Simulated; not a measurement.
# C₄H₉F: a spread of methods and bases, part 2 of 2

Gaussian basis; the settings change from run to run.

### Step 7. BLYP/pcseg-2

This run has charge -1, multiplicity 2, restricted open-shell orbitals, finite nuclei, D3(BJ) with three-body dispersion, high accuracy, the search for lower states set to light.

The input, in.yaml:

```yaml
crystal:
  periodic: [false, false, false]
  atoms:
    - {symbol: C, position_ang: [-0.971910, 0.857219, 0.660846]}
    - {symbol: C, position_ang: [-0.158948, -0.337151, 0.181796]}
    - {symbol: C, position_ang: [1.296631, -0.236729, 0.615531]}
    - {symbol: C, position_ang: [-0.274279, -0.514412, -1.316460]}
    - {symbol: F, position_ang: [0.244109, 0.585881, -1.984228]}
    - {symbol: H, position_ang: [-0.592648, 1.782100, 0.220298]}
    - {symbol: H, position_ang: [-0.915929, 0.955081, 1.747268]}
    - {symbol: H, position_ang: [-2.025251, 0.760786, 0.384911]}
    - {symbol: H, position_ang: [-0.590505, -1.249921, 0.614722]}
    - {symbol: H, position_ang: [1.770145, 0.642178, 0.172098]}
    - {symbol: H, position_ang: [1.867341, -1.116954, 0.308194]}
    - {symbol: H, position_ang: [1.373515, -0.147715, 1.701432]}
    - {symbol: H, position_ang: [0.285334, -1.392694, -1.654569]}
    - {symbol: H, position_ang: [-1.320502, -0.616768, -1.622739]}
basis:
  gaussian: {orbitals: pcseg-2, nuclear_model: gaussian}
total_charge: -1
magnetization: {spin_polarized: false, initial_magnetization: 1}
hamiltonian: {xc: {name: BLYP}, dispersion: d3bjatm}
accuracy: high
scf: {lower_state_search: light}
output: {forces: true}
```

On the command line:

```bash
dft run in.yaml --threads 4 --pin off --events-out ev --progress --plain --max-ram 10444MiB
```

The program printed:

```text
Functional definition: BLYP
  name "BLYP"
  cite "Becke, Phys. Rev. A 38, 3098 (1988) doi:10.1103/PhysRevA.38.3098"
  cite "Lee, Yang & Parr, Phys. Rev. B 37, 785 (1988) doi:10.1103/PhysRevB.37.785"
  parameter beta = 0.0042
  parameter a = 0.04918
  parameter b = 0.132
  parameter c = 0.2533
  parameter d = 0.349
  exchange = b88_x(beta = beta)
  correlation = lyp_c(a = a, b = b, c = c, d = d)
5187 factors; integrals over basis functions are off by at most 6.8e-9 eV
mean field evaluation 1: about -6997.5921 eV, gradient 7.2e1 eV
mean field evaluation 2: about -6997.5876 eV, gradient 7.2e1 eV
mean field evaluation 4: about -7009.7494 eV, gradient 1.7e1 eV
mean field evaluation 8: about -7010.4618 eV, gradient 2.3e-1 eV
mean field evaluation 16: about -7010.4569 eV, gradient 9.2e-4 eV
mean field evaluation 32: about -7010.4569 eV, gradient 7.4e-8 eV
mean field evaluation 64: about -7009.7033 eV, gradient 1.7e-1 eV
mean field -7010.45693455 eV, -257.6295404863 hartree, gradient 7.4e-8 eV, S^2 0.750000; 6 other end points of the search recorded, 0 dependent functions left out
the calculation of the forces begins
reference -7010.45699076 eV, -257.6295425519 hartree; 22, 21 occupied and 254, 255 virtual orbitals, 5187 factors
Total energy: -7010.99458442 eV, -257.6492987545 hartree
Atom 0 at    -0.971910     0.857219     0.660846 Å, force     0.005857     0.207570    -0.037750 eV/Å
Atom 1 at    -0.158948    -0.337151     0.181796 Å, force     0.010551     0.032929    -0.256841 eV/Å
Atom 2 at     1.296631    -0.236729     0.615531 Å, force     0.157518     0.134214    -0.040571 eV/Å
Atom 3 at    -0.274279    -0.514412    -1.316460 Å, force    -0.350933    -0.754616     0.701697 eV/Å
Atom 4 at     0.244109     0.585881    -1.984228 Å, force     0.529008     1.134488    -0.948158 eV/Å
Atom 5 at    -0.592648     1.782100     0.220298 Å, force     0.044700     0.198859    -0.046783 eV/Å
Atom 6 at    -0.915929     0.955081     1.747268 Å, force     0.021619     0.013819     0.437946 eV/Å
Atom 7 at    -2.025251     0.760786     0.384911 Å, force    -0.389058    -0.060760    -0.099658 eV/Å
Atom 8 at    -0.590505    -1.249921     0.614722 Å, force    -0.170307    -0.362364     0.221588 eV/Å
Atom 9 at     1.770145     0.642178     0.172098 Å, force     0.126178     0.159415    -0.048241 eV/Å
Atom 10 at     1.867341    -1.116954     0.308194 Å, force     0.191158    -0.340973    -0.111015 eV/Å
Atom 11 at     1.373515    -0.147715     1.701432 Å, force     0.011537     0.018756     0.438024 eV/Å
Atom 12 at     0.285334    -1.392694    -1.654569 Å, force     0.181632    -0.323654    -0.110609 eV/Å
Atom 13 at    -1.320502    -0.616768    -1.622739 Å, force    -0.369461    -0.057683    -0.099630 eV/Å
Dipole moment:     0.142984     0.313459    -0.411359 e Å
```

Wall time 41 s (4 threads of Arm Neoverse V1, shared host); peak memory 2.6 GiB.

Largest force 1.570 eV/Å.

### Step 8. PBE0/def2-mTZVP

Options: D3(BJ) dispersion.

in.yaml: that of step 7 with these lines changed.

```diff
@@ -18,8 +18,4 @@
 basis:
-  gaussian: {orbitals: pcseg-2, nuclear_model: gaussian}
-total_charge: -1
-magnetization: {spin_polarized: false, initial_magnetization: 1}
-hamiltonian: {xc: {name: BLYP}, dispersion: d3bjatm}
-accuracy: high
-scf: {lower_state_search: light}
+  gaussian: {orbitals: def2-mTZVP}
+hamiltonian: {xc: {name: PBE0}, dispersion: d3bj}
 output: {forces: true}
```

The command is unchanged.

The program printed:

```text
Functional definition: PBE0
  name "PBE0"
  cite "Adamo & Barone, J. Chem. Phys. 110, 6158 (1999) doi:10.1063/1.478522"
  cite "Perdew, Burke & Ernzerhof, Phys. Rev. Lett. 77, 3865 (1996) doi:10.1103/PhysRevLett.77.3865"
  parent pbe
  parameter a = 0.25
  parameter kappa = 0.804
  parameter beta = 0.06672455060314922
  exchange = (1 - a)*pbe_x(kappa = kappa, mu = beta*pi^2/3) + a*exact_x
  correlation = pbe_c(beta = beta)
1181 factors; integrals over basis functions are off by at most 1.2e-3 eV
mean field evaluation 1: about -6996.7807 eV, gradient 6.4e1 eV
mean field evaluation 2: about -6993.2868 eV, gradient 7.2e1 eV
mean field evaluation 4: about -7006.0892 eV, gradient 2.6e0 eV
mean field evaluation 8: about -7006.3330 eV, gradient 1.6e-1 eV
mean field evaluation 16: about -7006.3331 eV, gradient 2.0e-5 eV
mean field -7006.33308220 eV, -257.4779917077 hartree, gradient 2.0e-5 eV, S^2 0.000000; 0 other end points of the search recorded, 0 dependent functions left out
the calculation of the forces begins
reference -7006.33311466 eV, -257.4779929006 hartree; 21, 21 occupied and 101, 101 virtual orbitals, 1181 factors
Total energy: -7006.55444818 eV, -257.4861267573 hartree
Atom 0 at    -0.971910     0.857219     0.660846 Å, force     0.022233    -0.012231    -0.011971 eV/Å
Atom 1 at    -0.158948    -0.337151     0.181796 Å, force    -0.000275    -0.000856     0.011381 eV/Å
Atom 2 at     1.296631    -0.236729     0.615531 Å, force    -0.023833     0.009805    -0.011030 eV/Å
Atom 3 at    -0.274279    -0.514412    -1.316460 Å, force    -0.045772    -0.096518     0.045687 eV/Å
Atom 4 at     0.244109     0.585881    -1.984228 Å, force     0.057651     0.123192    -0.078932 eV/Å
Atom 5 at    -0.592648     1.782100     0.220298 Å, force    -0.008766    -0.002507     0.007887 eV/Å
Atom 6 at    -0.915929     0.955081     1.747268 Å, force    -0.007612     0.004376    -0.001769 eV/Å
Atom 7 at    -2.025251     0.760786     0.384911 Å, force    -0.002835     0.007830     0.006013 eV/Å
Atom 8 at    -0.590505    -1.249921     0.614722 Å, force    -0.002155    -0.004620     0.007243 eV/Å
Atom 9 at     1.770145     0.642178     0.172098 Å, force     0.003713    -0.008589     0.007996 eV/Å
Atom 10 at     1.867341    -1.116954     0.308194 Å, force     0.008069     0.002553     0.005617 eV/Å
Atom 11 at     1.373515    -0.147715     1.701432 Å, force     0.008085    -0.003541    -0.001949 eV/Å
Atom 12 at     0.285334    -1.392694    -1.654569 Å, force    -0.021400    -0.000929     0.007239 eV/Å
Atom 13 at    -1.320502    -0.616768    -1.622739 Å, force     0.012896    -0.017964     0.006587 eV/Å
Dipole moment:    -0.129179    -0.276936     0.233014 e Å
```

Wall time 1.8 s (4 threads of Arm Neoverse V1, shared host); peak memory 0.25 GiB.

Largest force 0.157 eV/Å, dipole 1.85 D.

### Step 9. SPW92/aug-pcseg-2

This run has unrestricted orbitals.

in.yaml: that of step 8 with these lines changed.

```diff
@@ -18,4 +18,5 @@
 basis:
-  gaussian: {orbitals: def2-mTZVP}
-hamiltonian: {xc: {name: PBE0}, dispersion: d3bj}
+  gaussian: {orbitals: aug-pcseg-2}
+magnetization: {spin_polarized: true, initial_magnetization: 0}
+hamiltonian: {xc: {name: SPW92}}
 output: {forces: true}
```

Launched as before.

The program printed:

```text
Functional definition: SPW92
  name "SPW92"
  cite "Dirac, Proc. Camb. Phil. Soc. 26, 376 (1930) doi:10.1017/S0305004100016108"
  cite "Slater, Phys. Rev. 81, 385 (1951) doi:10.1103/PhysRev.81.385"
  cite "Perdew & Wang, Phys. Rev. B 45, 13244 (1992) doi:10.1103/PhysRevB.45.13244"
  exchange = slater_x
  correlation = pw_c
1564 factors; their error is unknown
mean field evaluation 1: about -6935.9414 eV, gradient 6.6e1 eV
mean field evaluation 2: about -6866.1362 eV, gradient 1.3e2 eV
mean field evaluation 4: about -6955.8695 eV, gradient 1.3e1 eV
mean field evaluation 8: about -6956.5387 eV, gradient 2.7e-1 eV
mean field evaluation 16: about -6956.4688 eV, gradient 3.1e-4 eV
mean field -6956.46876384 eV, -255.6455118072 hartree, gradient 3.3e-5 eV, S^2 0.000000; 0 other end points of the search recorded, 0 dependent functions left out
the calculation of the forces begins
reference -6956.46882892 eV, -255.6455141988 hartree; 21, 21 occupied and 416, 416 virtual orbitals, 1564 factors
Total energy: -6956.46882892 eV, -255.6455141988 hartree
Atom 0 at    -0.971910     0.857219     0.660846 Å, force     0.302662    -0.481118    -0.198978 eV/Å
Atom 1 at    -0.158948    -0.337151     0.181796 Å, force     0.200879     0.425282    -0.203911 eV/Å
Atom 2 at     1.296631    -0.236729     0.615531 Å, force    -0.571169    -0.060023    -0.181496 eV/Å
Atom 3 at    -0.274279    -0.514412    -1.316460 Å, force     0.189264     0.373328     0.445355 eV/Å
Atom 4 at     0.244109     0.585881    -1.984228 Å, force    -0.001087    -0.005618     0.094110 eV/Å
Atom 5 at    -0.592648     1.782100     0.220298 Å, force     0.134303     0.250511    -0.147345 eV/Å
Atom 6 at    -0.915929     0.955081     1.747268 Å, force     0.030581     0.026853     0.288070 eV/Å
Atom 7 at    -2.025251     0.760786     0.384911 Å, force    -0.280400    -0.028116    -0.086186 eV/Å
Atom 8 at    -0.590505    -1.249921     0.614722 Å, force    -0.121689    -0.256373     0.099358 eV/Å
Atom 9 at     1.770145     0.642178     0.172098 Å, force     0.107647     0.263184    -0.146931 eV/Å
Atom 10 at     1.867341    -1.116954     0.308194 Å, force     0.149619    -0.235640    -0.094612 eV/Å
Atom 11 at     1.373515    -0.147715     1.701432 Å, force     0.011250     0.036169     0.288542 eV/Å
Atom 12 at     0.285334    -1.392694    -1.654569 Å, force     0.189485    -0.282258    -0.083285 eV/Å
Atom 13 at    -1.320502    -0.616768    -1.622739 Å, force    -0.341345    -0.026181    -0.072691 eV/Å
Dipole moment:    -0.121230    -0.260397     0.230509 e Å
```

Run time: 7 s. Hardware: 4 threads of Arm Neoverse V1, shared host; peak memory 0.79 GiB.

Largest force 0.611 eV/Å, dipole 1.77 D, ⟨S²⟩ 0.000.

### Step 10. HF/aug-pcseg-2

Options: unrestricted orbitals, atoms shaken by 0.03 Å, high accuracy, the search for lower states set to full.

The input, in.yaml:

```yaml
crystal:
  periodic: [false, false, false]
  atoms:
    - {symbol: C, position_ang: [-1.012859, 0.843179, 0.638013]}
    - {symbol: C, position_ang: [-0.134020, -0.385133, 0.190414]}
    - {symbol: C, position_ang: [1.295856, -0.257377, 0.606730]}
    - {symbol: C, position_ang: [-0.322616, -0.533278, -1.307307]}
    - {symbol: F, position_ang: [0.269893, 0.536461, -2.026627]}
    - {symbol: H, position_ang: [-0.610864, 1.790643, 0.163027]}
    - {symbol: H, position_ang: [-0.923844, 0.978256, 1.716118]}
    - {symbol: H, position_ang: [-2.034963, 0.812193, 0.387377]}
    - {symbol: H, position_ang: [-0.606083, -1.274056, 0.593782]}
    - {symbol: H, position_ang: [1.764787, 0.624067, 0.171108]}
    - {symbol: H, position_ang: [1.829937, -1.090529, 0.284103]}
    - {symbol: H, position_ang: [1.444998, -0.142449, 1.714323]}
    - {symbol: H, position_ang: [0.324171, -1.407050, -1.679246]}
    - {symbol: H, position_ang: [-1.295500, -0.591615, -1.670305]}
basis:
  gaussian: {orbitals: aug-pcseg-2}
magnetization: {spin_polarized: true, initial_magnetization: 0}
hamiltonian: {xc: {name: HF}}
accuracy: high
scf: {lower_state_search: full}
output: {forces: true}
```

Launched as before.

The program printed:

```text
Functional definition: HF
  name "HF"
  cite "Fock, Z. Phys. 61, 126 (1930) doi:10.1007/BF01340294"
  parent pbe
  exchange = exact_x
  correlation = 0
6446 factors; integrals over basis functions are off by at most 3.7e-9 eV
mean field evaluation 1: about -6967.8582 eV, gradient 2.9e1 eV
mean field evaluation 2: about -6967.8591 eV, gradient 2.9e1 eV
mean field evaluation 4: about -6972.2462 eV, gradient 3.0e0 eV
mean field evaluation 8: about -6972.3041 eV, gradient 2.6e-4 eV
mean field -6972.30409664 eV, -256.2274495542 hartree, gradient 9.6e-8 eV, S^2 0.000000; 0 other end points of the search recorded, 0 dependent functions left out
the calculation of the forces begins
reference -6972.30409664 eV, -256.2274495542 hartree; 21, 21 occupied and 416, 416 virtual orbitals, 6446 factors
Total energy: -6972.30409664 eV, -256.2274495542 hartree
Atom 0 at    -1.012859     0.843179     0.638013 Å, force     2.642412     1.182661     0.208092 eV/Å
Atom 1 at    -0.134020    -0.385133     0.190414 Å, force    -2.833512     1.573382    -0.451003 eV/Å
Atom 2 at     1.295856    -0.257377     0.606730 Å, force     0.356640     1.644729     1.536972 eV/Å
Atom 3 at    -0.322616    -0.533278    -1.307307 Å, force     4.729428    -0.815283    -1.475172 eV/Å
Atom 4 at     0.269893     0.536461    -2.026627 Å, force    -0.720705    -0.471443     0.918336 eV/Å
Atom 5 at    -0.610864     1.790643     0.163027 Å, force    -0.426255    -1.306397     0.634819 eV/Å
Atom 6 at    -0.923844     0.978256     1.716118 Å, force    -0.129909    -0.009938    -0.204166 eV/Å
Atom 7 at    -2.034963     0.812193     0.387377 Å, force    -1.038837    -0.558189    -0.360641 eV/Å
Atom 8 at    -0.606083    -1.274056     0.593782 Å, force     0.228509    -0.141749     0.241963 eV/Å
Atom 9 at     1.764787     0.624067     0.171108 Å, force    -0.218501    -0.190958    -0.061887 eV/Å
Atom 10 at     1.829937    -1.090529     0.284103 Å, force     1.018029    -1.349674    -0.372352 eV/Å
Atom 11 at     1.444998    -0.142449     1.714323 Å, force    -0.483647    -0.338235    -1.195516 eV/Å
Atom 12 at     0.324171    -1.407050    -1.679246 Å, force    -1.596029     1.040604     0.650012 eV/Å
Atom 13 at    -1.295500    -0.591615    -1.670305 Å, force    -1.527623    -0.259511    -0.069457 eV/Å
Dipole moment:    -0.168751    -0.309919     0.279838 e Å
```

It took 1.9 min on 4 threads of Arm Neoverse V1, shared host; peak memory 6.1 GiB.

Largest force 5.021 eV/Å, dipole 2.16 D, ⟨S²⟩ 0.000.

### Step 11. All runs side by side

| level | charge | multiplicity | geometry | functions | energy (eV) | time |
| --- | --- | --- | --- | --- | --- | --- |
| r2SCAN/6-31++G** | -1 | 2 | relaxed | 149 | -7007.851 | 16 s |
| HF/def2-mTZVP | 0 | 1 | relaxed | 122 | -6972.357 | 0.9 s |
| PBE-QIDH/pcseg-2 | 0 | 1 | shaken | 276 | -6999.510 | 17 s |
| RPBE/def2-TZVPD | 0 | 1 | shaken | 269 | -6995.783 | 22 s |
| SVWN5/def2-TZVPP | 0 | 3 | relaxed | 281 | -6948.918 | 16 s |
| BLYP/pcseg-2 | -1 | 2 | relaxed | 276 | -7010.995 | 41 s |
| PBE0/def2-mTZVP | 0 | 1 | relaxed | 122 | -7006.554 | 1.8 s |
| SPW92/aug-pcseg-2 | 0 | 1 | relaxed | 437 | -6956.469 | 7 s |
| HF/aug-pcseg-2 | 0 | 1 | shaken | 437 | -6972.304 | 1.9 min |

### Step 12. Summary of results

This closing draws on all 2 parts.

| quantity | value |
| --- | --- |
| runs | 9 |
| quickest | HF/def2-mTZVP, 0.9 s |
| slowest | HF/aug-pcseg-2, 1.9 min |
| spread of total energies, same state and geometry | 50.1 eV |
| dipole, same state and geometry | 1.77 to 2.06 D |

In words: HF/aug-pcseg-2 took 123 times as long as HF/def2-mTZVP. The jobs differ in tasks and options as well as level. Total energies at one charge and spin differ by 50 eV between levels, so only differences within one level mean anything. At the PBE0-D4/def2-TZVP geometry and in the same state, runs without warnings or point charges leave forces up to 0.61 eV/Å (SPW92/aug-pcseg-2), against 43.9 eV/Å where the atoms were moved. At that geometry and state the dipole changes by 17 % between the lowest and highest value.
